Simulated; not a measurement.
Sb2S3: computed property card

Sb2S3:
```xyz
20
Lattice="12.1955 0.0000 0.0000 0.0000 3.8730 0.0000 0.0000 0.0000 11.2444" Properties=species:S:1:pos:R:3 pbc="T T T"
Sb    10.4858     2.9047     5.2487
Sb     1.7097     0.9682     5.9957
Sb     7.8074     0.9682    10.8709
Sb     4.3881     2.9047     0.3735
Sb    11.7693     0.9682     1.9303
Sb     0.4261     2.9047     9.3141
Sb     6.5239     2.9047     7.5525
Sb     5.6716     0.9682     3.6919
S     10.6828     2.9047     0.6410
S      1.5126     0.9682    10.6034
S      7.6104     0.9682     6.2632
S      4.5851     2.9047     4.9812
S      0.5462     2.9047     4.2186
S     11.6493     0.9682     7.0258
S      5.5515     0.9682     9.8408
S      6.6440     2.9047     1.4036
S      3.6755     0.9682     2.1078
S      8.5199     2.9047     9.1367
S      2.4222     2.9047     7.7300
S      9.7733     0.9682     3.5145
```

Space group Pnma (No. 62); conventional cell a = 12.195 Å, b = 3.873 Å, c = 11.244 Å, α = β = γ = 90.00°.

Method: PBE (plane waves, PAW). Geometry: relaxed at this level of theory. Other levels are named where they apply.

**Cell and energy**

| Quantity | Value |
|---|---|
| Volume per atom | 26.56 Å³ |
| Density | 4.25 g/cm³ |
| Formation energy from the elements (no fitted shifts) | -0.26 eV/atom |

**Electronic structure**

| Item | Value |
|---|---|
| Band gap | 1.30 eV (indirect) |
| Valence-band maximum | off the standard path, at k = (0.385, 0.000, 0.156) in fractions of the reciprocal vectors |
| Conduction-band minimum | on the Γ–Z line, 79 % of the way from Γ (k = 0.000, 0.000, 0.396 in fractions of the reciprocal vectors) (2 equivalent valleys) |
| Smallest direct gap on the standard path | 1.37 eV |

Measured values beside these (the calculation is for a static lattice, so differences also hold thermal and zero-point effects unless the basis says static lattice):

| quantity | measured | PBE | basis and source |
|---|---|---|---|
| gap (eV) | 1.73 | 1.30 (no spin–orbit coupling) | indirect, UV-vis, bulk at ambient condition; temperature not stated; as given in Phase transition mechanism and bandgap engineering of Sb2S3 at gigapascal pressures (2021), PMC9814834 |
| ΔH_f (eV/atom) | -0.42 | -0.26 | room temperature; 298 K; as given in Amanda Wang, Ryan Kingsbury, Matthew McDermott et al., Scientific Reports (2021), doi:10.1038/s41598-021-94550-5 |

The PBE relaxation kept the symmetry of its start. A crystal of weakly bound chains computed without a dispersion correction: the cell and the soft elastic constants depend strongly on that. The references are the lowest solids computed at this level, not always the standard phases. Scalar-relativistic: spin–orbit coupling is off unless named, which matters more the heavier the elements.

Potentials: the later of the program's two PAW sets.
